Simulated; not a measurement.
**BH₄O (doublet): correlated methods under varied settings at distance O1–H3 along a hydrogen transfer = 1.089 Å**

What do other methods and options give for BH₄O (doublet) at this geometry, and how long do they take?

The runs use an electronic-structure code, Gaussian basis; the settings change from run to run.

10 further runs of the same task are left out: 1 for a mislabelled method, 8 that didn't finish, 1 set aside as unsound or not needed.

## Step 1: The geometry

The geometry derives from fragments relaxed apart (PBE0/def2-TZVP) and kept rigid, so it is no stationary point. A hydrogen atom is moved between rigid fragments.

6 atoms, charge 0, spin multiplicity 2.

Atoms are counted from 1 here; the program's logs count them from 0.

Bond lengths: O1–H2 0.960 Å, O1–H3 1.089 Å, H3–B4 1.342 Å, B4–H5 1.191 Å, B4–H6 1.191 Å. Angles: H2–O1–H3 105.1°, O1–H3–B4 180.0°, H3–B4–H5 115.3°, H3–B4–H6 115.3°, H5–B4–H6 129.4°.

## Step 2: NEVPT4(SD)(5,5)/STO-3G

in.yaml

```yaml
crystal:
  periodic: [false, false, false]
  atoms:
    - {symbol: O, position_ang: [-1.071739, -0.030281, 0.000000]}
    - {symbol: H, position_ang: [-1.321048, 0.896295, 0.000000]}
    - {symbol: H, position_ang: [0.017261, -0.030281, 0.000000]}
    - {symbol: B, position_ang: [1.359261, -0.030281, 0.000000]}
    - {symbol: H, position_ang: [1.868335, -0.030281, 1.077008]}
    - {symbol: H, position_ang: [1.868334, -0.030281, -1.077009]}
basis:
  gaussian: {orbitals: STO-3G}
magnetization: {spin_polarized: false, initial_magnetization: 1}
correlation: {method: fic_nevpt4_sd, electrons: all, active_space: {window: {electrons: 5, orbitals: 5}, states: [{multiplicity: 2, weights: [1, 0.5]}], root: 1}}
scf: {lower_state_search: off}
```

Started as:

```console
$ dft run in.yaml --threads 1 --pin off --events-out ev --progress --plain --max-ram 2393MiB
```

The program printed:

```text
Functional definition: HF
  name "HF"
  cite "Fock, Z. Phys. 61, 126 (1930) doi:10.1007/BF01340294"
  parent pbe
  exchange = exact_x
  correlation = 0
these checks for a lower state are left out or cut short: stability, starts, cluster_reference, orbital_swaps, neighbouring_geometries, increment
219 factors; integrals over basis functions are off by at most 4.4e-8 eV
mean field evaluation 1: about -2727.7127 eV, gradient 2.2e1 eV
mean field evaluation 2: about -2727.7697 eV, gradient 2.3e1 eV
mean field evaluation 4: about -2730.5449 eV, gradient 1.5e0 eV
mean field evaluation 8: about -2730.5770 eV, gradient 1.0e-1 eV
mean field -2730.57729097 eV, -100.3468645915 hartree, gradient 3.3e-6 eV, S^2 0.750000; 0 other end points of the search recorded, 0 dependent functions left out
reference -2730.57729097 eV, -100.3468645915 hartree; 9, 8 occupied and 5, 6 virtual orbitals, 219 factors
state -2731.47389409 eV, -100.3798141483 hartree
state -2729.74630915 eV, -100.3163265726 hartree
state -2731.47389409 eV, -100.3798141483 hartree; corrected -2733.28982434 eV, -100.4465483542 hartree
state -2729.74630915 eV, -100.3163265726 hartree; corrected -2731.74216435 eV, -100.3896728984 hartree
Total energy: -2731.74216435 eV, -100.3896728984 hartree
Checks for a lower state left out: stability, starts, cluster_reference, orbital_swaps, neighbouring_geometries, increment
```

It took 0.39 s on 1 thread of Arm Neoverse V1, shared host.

From the report: 100 determinants; active occupations (of the averaged states) 1.99, 1.94, 0.70, 0.34, 0.02.

## Step 3: HF/cc-pVDZ

Edit in.yaml of step 2 so:

```diff
@@ -10,5 +10,6 @@
 basis:
-  gaussian: {orbitals: STO-3G}
+  gaussian: {orbitals: cc-pVDZ}
 magnetization: {spin_polarized: false, initial_magnetization: 1}
-correlation: {method: fic_nevpt4_sd, electrons: all, active_space: {window: {electrons: 5, orbitals: 5}, states: [{multiplicity: 2, weights: [1, 0.5]}], root: 1}}
-scf: {lower_state_search: off}
+hamiltonian: {xc: hf}
+scf: {lower_state_search: light}
+output: {forces: true, orbitals: {seedname: orbitals}}
```

Launched as before.

The program printed:

```text
Functional definition: HF
  name "HF"
  cite "Fock, Z. Phys. 61, 126 (1930) doi:10.1007/BF01340294"
  parent pbe
  exchange = exact_x
  correlation = 0
433 factors; integrals over basis functions are off by at most 1.4e-3 eV
mean field evaluation 1: about -2765.4915 eV, gradient 3.2e1 eV
mean field evaluation 2: about -2765.5187 eV, gradient 3.2e1 eV
mean field evaluation 4: about -2768.1638 eV, gradient 2.3e0 eV
mean field evaluation 8: about -2768.1985 eV, gradient 1.0e-1 eV
mean field evaluation 16: about -2766.5554 eV, gradient 2.8e0 eV
mean field -2768.19872464 eV, -101.7294267782 hartree, gradient 1.5e-5 eV, S^2 0.750000; 0 other end points of the search recorded, 0 dependent functions left out
the calculation of the forces begins
reference -2768.19872464 eV, -101.7294267782 hartree; 9, 8 occupied and 39, 40 virtual orbitals, 433 factors
Total energy: -2768.19872464 eV, -101.7294267782 hartree
Atom 0 at    -1.071739    -0.030281     0.000000 Å, force    -0.379269     0.314781    -0.000000 eV/Å
Atom 1 at    -1.321048     0.896295     0.000000 Å, force     0.323794    -0.449380     0.000000 eV/Å
Atom 2 at     0.017261    -0.030281     0.000000 Å, force    -2.745972     0.101291     0.000000 eV/Å
Atom 3 at     1.359261    -0.030281     0.000000 Å, force     2.534095     0.039769     0.000000 eV/Å
Atom 4 at     1.868335    -0.030281     1.077008 Å, force     0.133676    -0.003231    -0.044995 eV/Å
Atom 5 at     1.868334    -0.030281    -1.077009 Å, force     0.133676    -0.003231     0.044995 eV/Å
Dipole moment:     0.354109     0.312415    -0.000000 e Å
```

Wall time 0.33 s (1 thread of Arm Neoverse V1, shared host).

## Step 4: MP2 on ROHF/cc-pVDZ

Edit in.yaml of step 3 so:

```diff
@@ -12,4 +12,3 @@
 magnetization: {spin_polarized: false, initial_magnetization: 1}
-hamiltonian: {xc: hf}
-scf: {lower_state_search: light}
-output: {forces: true, orbitals: {seedname: orbitals}}
+correlation: {method: mp2, electrons: outside_noble_gas}
+output: {forces: true}
```

The command is unchanged.

The program printed:

```text
Functional definition: HF
  name "HF"
  cite "Fock, Z. Phys. 61, 126 (1930) doi:10.1007/BF01340294"
  parent pbe
  exchange = exact_x
  correlation = 0
433 factors; integrals over basis functions are off by at most 1.4e-3 eV
mean field evaluation 1: about -2765.4915 eV, gradient 3.2e1 eV
mean field evaluation 2: about -2765.5187 eV, gradient 3.2e1 eV
mean field evaluation 4: about -2768.1638 eV, gradient 2.3e0 eV
mean field evaluation 8: about -2768.1985 eV, gradient 1.0e-1 eV
mean field evaluation 16: about -2766.9064 eV, gradient 2.7e0 eV
mean field -2768.19872464 eV, -101.7294267782 hartree, gradient 9.9e-6 eV, S^2 0.750000; 1 other end points of the search recorded, 0 dependent functions left out
mean field evaluation 32: about -2768.4247 eV, gradient 9.6e-4 eV
2 core orbitals not correlated: weight in the atoms' cores, before any rotation towards them, 1.000 or more for the frozen orbitals, at most 0.000 for the correlated occupied ones
reference -2768.19872464 eV, -101.7294267782 hartree; 7, 6 occupied and 39, 40 virtual orbitals, 433 factors
second order -7.85757616 eV of doubles, -0.11850197 eV of singles
the calculation of the forces begins
Total energy: -2776.17480278 eV, -102.0225422431 hartree
Atom 0 at    -1.071739    -0.030281     0.000000 Å, force    -1.220653    -0.974392     0.000000 eV/Å
Atom 1 at    -1.321048     0.896295     0.000000 Å, force     0.211730     0.749881    -0.000000 eV/Å
Atom 2 at     0.017261    -0.030281     0.000000 Å, force    -1.297362     0.123444     0.000000 eV/Å
Atom 3 at     1.359261    -0.030281     0.000000 Å, force     1.896509     0.095154    -0.000000 eV/Å
Atom 4 at     1.868335    -0.030281     1.077008 Å, force     0.204888     0.002957     0.132932 eV/Å
Atom 5 at     1.868334    -0.030281    -1.077009 Å, force     0.204888     0.002957    -0.132932 eV/Å
Dipole moment:     0.265230     0.296130    -0.000000 e Å
```

It took 0.78 s on 1 thread of Arm Neoverse V1, shared host.

## Step 5: CISD/cc-pVDZ

Edit in.yaml of step 4 so:

```diff
@@ -12,3 +12,3 @@
 magnetization: {spin_polarized: false, initial_magnetization: 1}
-correlation: {method: mp2, electrons: outside_noble_gas}
+correlation: {active_space: {ras: {orbitals: [8, 1, 39], electrons: 17, max_holes: 2, max_particles: 2}, fixed_orbitals: true}}
 output: {forces: true}
```

Launched as before.

The program printed:

```text
Functional definition: HF
  name "HF"
  cite "Fock, Z. Phys. 61, 126 (1930) doi:10.1007/BF01340294"
  parent pbe
  exchange = exact_x
  correlation = 0
433 factors; integrals over basis functions are off by at most 1.4e-3 eV
mean field evaluation 1: about -2765.4915 eV, gradient 3.2e1 eV
mean field evaluation 2: about -2765.5187 eV, gradient 3.2e1 eV
mean field evaluation 4: about -2768.1638 eV, gradient 2.3e0 eV
mean field evaluation 8: about -2768.1985 eV, gradient 1.0e-1 eV
mean field evaluation 16: about -2766.9064 eV, gradient 2.7e0 eV
mean field -2768.19872464 eV, -101.7294267782 hartree, gradient 9.9e-6 eV, S^2 0.750000; 1 other end points of the search recorded, 0 dependent functions left out
reference -2768.19872464 eV, -101.7294267782 hartree; 9, 8 occupied and 39, 40 virtual orbitals, 433 factors
state -2776.32113746 eV, -102.0279199435 hartree
the calculation of the forces begins
Total energy: -2776.32113746 eV, -102.0279199435 hartree
Atom 0 at    -1.071739    -0.030281     0.000000 Å, force    -0.894339    -0.572670     0.000000 eV/Å
Atom 1 at    -1.321048     0.896295     0.000000 Å, force     0.251911     0.368720    -0.000000 eV/Å
Atom 2 at     0.017261    -0.030281     0.000000 Å, force    -1.782188     0.128725     0.000000 eV/Å
Atom 3 at     1.359261    -0.030281     0.000000 Å, force     2.034219     0.070734    -0.000000 eV/Å
Atom 4 at     1.868335    -0.030281     1.077008 Å, force     0.195198     0.002246     0.091294 eV/Å
Atom 5 at     1.868334    -0.030281    -1.077009 Å, force     0.195198     0.002246    -0.091294 eV/Å
Dipole moment:     0.288048     0.298690    -0.000000 e Å
```

It took 16 s on 1 thread of Arm Neoverse V1, shared host; peak memory 0.28 GiB.

From the report: 128,915 determinants.

## Step 6: All runs side by side

Where basis and cores are those of an earlier UCCSDT(Q)/cc-pVDZ run (-2777.1054 eV), and the state is the same kind, the miss against it is given.

```
                                                level         correlated  functions  energy (eV)  from UCCSDT(Q) (meV)    time
NEVPT4(SD)(5,5)/STO-3G (excited root 1 of an average)                all         14   -2731.7422                        0.39 s
                                           HF/cc-pVDZ                            48   -2768.1987                8906.7  0.33 s
                                  MP2 on ROHF/cc-pVDZ  outside noble gas         48   -2776.1748                 930.6  0.78 s
                                         CISD/cc-pVDZ                all         48   -2776.3211                          16 s
```

## Step 7: What came out

| quantity | value |
| --- | --- |
| runs | 4 |
| quickest | HF/cc-pVDZ, 0.33 s |
| slowest | CISD/cc-pVDZ, 16 s |

In words: Total energies in different bases, with other cores or another treatment of relativity can't be set against each other. CISD/cc-pVDZ took 49 times as long as HF/cc-pVDZ; the jobs differ in more than the method. Hartree-Fock, CASSCF and CASCI lack dynamic correlation by design.
